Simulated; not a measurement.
Ru (hcp (Mg type)): measured values beside static-lattice DFT from the program (plane waves, PAW), each functional on its own relaxed cell.

Basis and source of the measured values:
- V: static lattice; 0 K; as given in K. Lejaeghere, V. Van Speybroeck, G. Van Oost et al., Critical reviews in solid state and materials sciences (2013), arXiv:1204.2733
- B₀: static lattice; 0 K; zero-point energy and finite temperature contributions removed; as given in Vázquez-Parga, Fernández-Martínez, Viñes, J. Chem. Theory Comput. (2023), doi:10.1021/acs.jctc.3c00612
- C11, C12, C13, C33, C44: temperature not stated; as given in Michael J. Mehl, Dimitrios A. Papaconstantopoulos, Physical review. B, Condensed matter (1996), arXiv:mtrl-th/9602003

```json
[
 {"quantity": "V (Å³/atom)", "measured": "13.45", "PBE": "13.77", "r²SCAN": "13.51"},
 {"quantity": "B₀ (GPa)", "measured": "318", "PBE": "312", "r²SCAN": "338"},
 {"quantity": "C11 (GPa)", "measured": "563", "PBE": "–", "r²SCAN": "609"},
 {"quantity": "C12 (GPa)", "measured": "188", "PBE": "–", "r²SCAN": "199"},
 {"quantity": "C13 (GPa)", "measured": "168", "PBE": "–", "r²SCAN": "186"},
 {"quantity": "C33 (GPa)", "measured": "624", "PBE": "–", "r²SCAN": "689"},
 {"quantity": "C44 (GPa)", "measured": "181", "PBE": "–", "r²SCAN": "197"}
]
```

Errors where the measurement is reduced to the static lattice: V: PBE 2.4 %, r²SCAN 0.5 %; B₀: PBE -1.9 %, r²SCAN 6.3 %.

Where the basis is not the static lattice, differences also hold thermal and zero-point effects, which the calculations leave out.

All cells were relaxed under the symmetry of their starts (and spin orders); stability against distortions was not tested throughout. Rows with no word on spin ran without spin polarisation. Spin–orbit coupling is left out wherever it is not named.

Potentials: the earlier of the program's two PAW sets. The files were generated under PBE; for other functionals the program regenerates the frozen cores, and for LDA and PBEsol the local potential too.

The program is a plane-wave DFT code.
